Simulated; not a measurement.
# AlMgH2 (quartet): correlated methods under varied settings at scale of all distances = 1.971

What do other methods and options give for AlMgH2 (quartet) at this geometry, and how long do they take?

The runs use an electronic-structure code, Gaussian basis; the settings change from run to run.

16 further runs of the same task are left out: 15 that didn't finish, 1 set aside as unsound or not needed. Runs told in other sessions of the task aren't counted.

### 1 The system

The geometry derives from a PBE0/def2-TZVP stationary point (not a proven minimum). All distances are scaled together.

4 atoms, charge 0, spin multiplicity 4.

Atoms are counted from 1 here; the program's logs count them from 0.

No contacts short enough for the rule that draws bonds.

### 2 CCSD on ROHF/6-31G

Contents of in.yaml:

```yaml
crystal:
  periodic: [false, false, false]
  atoms:
    - {symbol: Al, position_ang: [0.000000, 0.110749, 2.406469]}
    - {symbol: Mg, position_ang: [0.000000, -0.002788, -2.900028]}
    - {symbol: H, position_ang: [0.000000, -0.644954, 5.438133]}
    - {symbol: H, position_ang: [0.000000, -2.252456, 0.073056]}
basis:
  gaussian: {orbitals: 6-31G}
magnetization: {spin_polarized: false, initial_magnetization: 3}
correlation: {method: ccsd, electrons: outside_noble_gas}
output: {forces: true}
```

Started as:

```
$ dft run in.yaml --threads 1 --pin off --events-out ev --progress --plain --max-ram 2393MiB
```

The log of the run (excerpt; [...] marks lines left out):

```text
Functional definition: HF
  name "HF"
  cite "Fock, Z. Phys. 61, 126 (1930) doi:10.1007/BF01340294"
  parent pbe
[...]
336 factors; integrals over basis functions are off by at most 2.3e-4 eV
[...]
mean field -12039.54552097 eV, -442.4451371987 hartree, gradient 1.0e-6 eV, S^2 3.750000; 17 other end points of the search recorded, 0 dependent functions left out
[...]
determinant -12039.54552097 eV, -442.4451371987 hartree, with singles and doubles -12041.25637756 eV, -442.5080100187 hartree
determinant -12039.42239490 eV, -442.4406123990 hartree, with singles and doubles -12041.13198211 eV, -442.5034385701 hartree
determinant -12039.13957152 eV, -442.4302188316 hartree, with singles and doubles -12040.84215902 eV, -442.4927877680 hartree
determinant -12037.06847679 eV, -442.3541075040 hartree, with singles and doubles -12039.21682768 eV, -442.4330579431 hartree
determinant -12037.03548095 eV, -442.3528949293 hartree, with singles and doubles -12039.21310012 eV, -442.4329209578 hartree
determinant -12037.03178905 eV, -442.3527592543 hartree, with singles and doubles -12039.17983194 eV, -442.4316983745 hartree
determinant -12036.88549286 eV, -442.3473829688 hartree, with singles and doubles -12039.03453865 eV, -442.4263589446 hartree
determinant -12039.54552097 eV, -442.4451371987 hartree, with singles and doubles -12041.25586590 eV, -442.5079912156 hartree
determinant -12039.42239490 eV, -442.4406123990 hartree, with singles and doubles -12041.13174871 eV, -442.5034299930 hartree
determinant -12039.13957152 eV, -442.4302188316 hartree, with singles and doubles -12040.84235440 eV, -442.4927949481 hartree
10 core orbitals not correlated: weight in the atoms' cores, before any rotation towards them, 1.000 or more for the frozen orbitals, at most 0.000 for the correlated occupied ones
reference -12039.54552097 eV, -442.4451371987 hartree; 5, 2 occupied and 15, 18 virtual orbitals, 336 factors
second order -0.97667333 eV of doubles, -0.00600608 eV of singles
cycle   1  -1.71034815 eV  change   -3.2e-6 eV  update   5.8e-6
[...]
cycle  11  -1.71034929 eV  change   -2.4e-8 eV  update   5.1e-8
[...]
Total energy: -12041.25587026 eV, -442.5079913758 hartree
Atom 0 at     0.000000     0.110749     2.406469 Å, force    -0.000000     0.003217    -0.007159 eV/Å
Atom 1 at     0.000000    -0.002788    -2.900028 Å, force    -0.000000     0.005821     0.002025 eV/Å
Atom 2 at     0.000000    -0.644954     5.438133 Å, force    -0.000000    -0.000884    -0.001357 eV/Å
Atom 3 at     0.000000    -2.252456     0.073056 Å, force     0.000000    -0.008154     0.006491 eV/Å
Dipole moment:    -0.000000    -0.014483    -0.018099 e Å
```

It took 2.8 s on 1 thread of AMD EPYC 7B13, shared host.

From the report: correlation -1.7103 eV; T1 0.014; largest double amplitude 0.11.

### 3 MRCISD+Q(relaxed)(5,5)/6-31G

in.yaml: that of step 2 with these lines changed.

```diff
@@ -10,3 +10,4 @@
 magnetization: {spin_polarized: false, initial_magnetization: 3}
-correlation: {method: ccsd, electrons: outside_noble_gas}
-output: {forces: true}
+hamiltonian: {pseudopotentials: {relativity: none}}
+correlation: {method: fic_mrcisd_q_relaxed, electrons: valence, active_space: {window: {electrons: 5, orbitals: 5}}}
+accuracy: high
```

Same command.

The log of the run (excerpt; [...] marks lines left out):

```text
Functional definition: HF
  name "HF"
  cite "Fock, Z. Phys. 61, 126 (1930) doi:10.1007/BF01340294"
  parent pbe
[...]
633 factors; integrals over basis functions are off by at most 4.9e-9 eV
[...]
mean field -12039.54570634 eV, -442.4451440110 hartree, gradient 1.7e-8 eV, S^2 3.750000; 11 other end points of the search recorded, 0 dependent functions left out
reference -12039.54570634 eV, -442.4451440110 hartree; 15, 12 occupied and 15, 18 virtual orbitals, 633 factors
state -12039.89383442 eV, -442.4579374819 hartree
contracted CI cycle   1: correlation 0.00000000 eV, 0.0000000000 hartree, residual 5.51e0 eV
contracted CI cycle   2: correlation -1.27064325 eV, -0.0466952782 hartree, residual 2.46e0 eV
contracted CI cycle   3: correlation -1.36229234 eV, -0.0500633200 hartree, residual 6.07e-1 eV
[...]
contracted CI cycle  10: correlation -1.38378231 eV, -0.0508530619 hartree, residual 2.77e-3 eV
contracted CI cycle  11: correlation -1.38378250 eV, -0.0508530688 hartree, residual 9.68e-4 eV
contracted CI cycle  12: correlation -1.38378253 eV, -0.0508530699 hartree, residual 4.07e-4 eV
contracted CI cycle  13: correlation -1.38378253 eV, -0.0508530702 hartree, residual 2.69e-4 eV
contracted CI cycle  14: correlation -1.38378254 eV, -0.0508530702 hartree, residual 1.38e-4 eV
contracted CI cycle  15: correlation -1.38378254 eV, -0.0508530703 hartree, residual 7.86e-5 eV
contracted CI cycle  16: correlation -1.38378254 eV, -0.0508530703 hartree, residual 3.90e-5 eV
contracted CI cycle  17: correlation -1.38378254 eV, -0.0508530703 hartree, residual 1.76e-5 eV
state -12039.87752475 eV, -442.4573381126 hartree; corrected -12041.39341054 eV, -442.5130458876 hartree
state -12039.89383442 eV, -442.4579374819 hartree; corrected -12041.41061016 eV, -442.5136779620 hartree
Total energy: -12041.41061016 eV, -442.5136779620 hartree
```

Run time: 4 s. Hardware: 1 thread of AMD EPYC 7B13, shared host.

From the report: 17 determinants; active occupations 1.95, 1.00, 1.00, 1.00, 0.05.

### 4 MRCISD+Q(5,6)/6-31G

Contents of in.yaml:

```yaml
crystal:
  periodic: [false, false, false]
  atoms:
    - {symbol: Al, position_ang: [0.000000, 0.110749, 2.406469]}
    - {symbol: Mg, position_ang: [0.000000, -0.002788, -2.900028]}
    - {symbol: H, position_ang: [0.000000, -0.644954, 5.438133]}
    - {symbol: H, position_ang: [0.000000, -2.252456, 0.073056]}
basis:
  gaussian: {orbitals: 6-31G, fitting: {mean_field: def2-universal-jkfit}}
magnetization: {spin_polarized: false, initial_magnetization: 3}
correlation: {method: fic_mrcisd_q, electrons: outside_noble_gas, active_space: {window: {electrons: 5, orbitals: 6}}}
```

Same command.

The log of the run (excerpt; [...] marks lines left out):

```text
Functional definition: HF
  name "HF"
  cite "Fock, Z. Phys. 61, 126 (1930) doi:10.1007/BF01340294"
  parent pbe
[...]
276 factors; integrals over basis functions are off by at most 1.7e-1 eV
[...]
mean field -12039.54453297 eV, -442.4451008902 hartree, gradient 1.4e-6 eV, S^2 3.750000; 11 other end points of the search recorded, 0 dependent functions left out
reference -12039.54453297 eV, -442.4451008902 hartree; 15, 12 occupied and 15, 18 virtual orbitals, 276 factors
state -12040.19256135 eV, -442.4689154938 hartree
contracted CI cycle   1: correlation 0.00000000 eV, 0.0000000000 hartree, residual 3.84e0 eV
contracted CI cycle   2: correlation -1.00271336 eV, -0.0368490365 hartree, residual 9.32e-1 eV
contracted CI cycle   3: correlation -1.04171784 eV, -0.0382824245 hartree, residual 3.34e-1 eV
[...]
contracted CI cycle   3: correlation -1.05260708 eV, -0.0386825967 hartree, residual 4.78e-1 eV
contracted CI cycle   4: correlation -1.06109116 eV, -0.0389943808 hartree, residual 1.70e-1 eV
contracted CI cycle   5: correlation -1.06264532 eV, -0.0390514953 hartree, residual 6.37e-2 eV
contracted CI cycle   6: correlation -1.06282693 eV, -0.0390581691 hartree, residual 2.82e-2 eV
contracted CI cycle   7: correlation -1.06286040 eV, -0.0390593993 hartree, residual 1.14e-2 eV
contracted CI cycle   8: correlation -1.06286932 eV, -0.0390597272 hartree, residual 7.58e-3 eV
contracted CI cycle   9: correlation -1.06287135 eV, -0.0390598016 hartree, residual 2.61e-3 eV
contracted CI cycle  10: correlation -1.06287157 eV, -0.0390598098 hartree, residual 6.61e-4 eV
state -12040.15588985 eV, -442.4675678412 hartree; corrected -12041.29781119 eV, -442.5095326765 hartree
state -12040.19256135 eV, -442.4689154938 hartree; corrected -12041.33046587 eV, -442.5107327139 hartree
Total energy: -12041.33046587 eV, -442.5107327139 hartree
```

Run time: 1.8 s. Hardware: 1 thread of AMD EPYC 7B13, shared host.

From the report: 55 determinants; active occupations 1.91, 1.00, 1.00, 1.00, 0.04, 0.04.

### 5 CCSD(T) on UHF/6-31G

Contents of in.yaml:

```yaml
crystal:
  periodic: [false, false, false]
  atoms:
    - {symbol: Al, position_ang: [0.000000, 0.110749, 2.406469]}
    - {symbol: Mg, position_ang: [0.000000, -0.002788, -2.900028]}
    - {symbol: H, position_ang: [0.000000, -0.644954, 5.438133]}
    - {symbol: H, position_ang: [0.000000, -2.252456, 0.073056]}
basis:
  gaussian: {orbitals: 6-31G}
magnetization: {spin_polarized: true, initial_magnetization: 3}
correlation: {method: ccsd_t, electrons: all}
scf: {lower_state_search: full}
output: {forces: true}
```

Same command.

The log of the run (excerpt; [...] marks lines left out):

```text
Functional definition: HF
  name "HF"
  cite "Fock, Z. Phys. 61, 126 (1930) doi:10.1007/BF01340294"
  parent pbe
[...]
336 factors; integrals over basis functions are off by at most 2.3e-4 eV
[...]
mean field -12039.56215508 eV, -442.4457484909 hartree, gradient 1.0e-6 eV, S^2 3.783430; 32 other end points of the search recorded, 0 dependent functions left out
determinant -12039.56215508 eV, -442.4457484909 hartree, with singles and doubles -12041.41333076 eV, -442.5137779424 hartree
determinant -12039.43703914 eV, -442.4411505649 hartree, with singles and doubles -12041.28915000 eV, -442.5092143836 hartree
determinant -12039.15660931 eV, -442.4308449589 hartree, with singles and doubles -12041.00008778 eV, -442.4985915428 hartree
determinant -12037.99098670 eV, -442.3880091179 hartree, with singles and doubles -12039.26797655 eV, -442.4349376294 hartree
[...]
determinant -12039.15660931 eV, -442.4308449589 hartree, with singles and doubles -12041.00030391 eV, -442.4985994855 hartree
reference -12039.56215508 eV, -442.4457484909 hartree; 15, 12 occupied and 15, 18 virtual orbitals, 336 factors
second order -1.12666581 eV of doubles, -0.00000000 eV of singles
cycle   1  -1.85203377 eV  change   -2.3e-6 eV  update   6.9e-6
[...]
cycle  11  -1.85203415 eV  change    8.4e-9 eV  update   5.4e-8
perturbative correction -0.01102070 eV, -0.0004050034 hartree
[...]
Total energy: -12041.42520993 eV, -442.5142144938 hartree
Atom 0 at     0.000000     0.110749     2.406469 Å, force    -0.000000     0.002496    -0.010091 eV/Å
Atom 1 at     0.000000    -0.002788    -2.900028 Å, force    -0.000000     0.005545     0.005542 eV/Å
Atom 2 at     0.000000    -0.644954     5.438133 Å, force     0.000000    -0.000677    -0.001812 eV/Å
Atom 3 at     0.000000    -2.252456     0.073056 Å, force    -0.000000    -0.007364     0.006361 eV/Å
Dipole moment:     0.000000    -0.013922    -0.019357 e Å
```

Run time: 15 s. Hardware: 1 thread of AMD EPYC 7B13, shared host.

From the report: ⟨S²⟩ of the determinant 3.783 (pure quartet: 3.75); correlation -1.8631 eV; T1 0.012; largest double amplitude 0.11.

(Continued in part 2 of 2.)
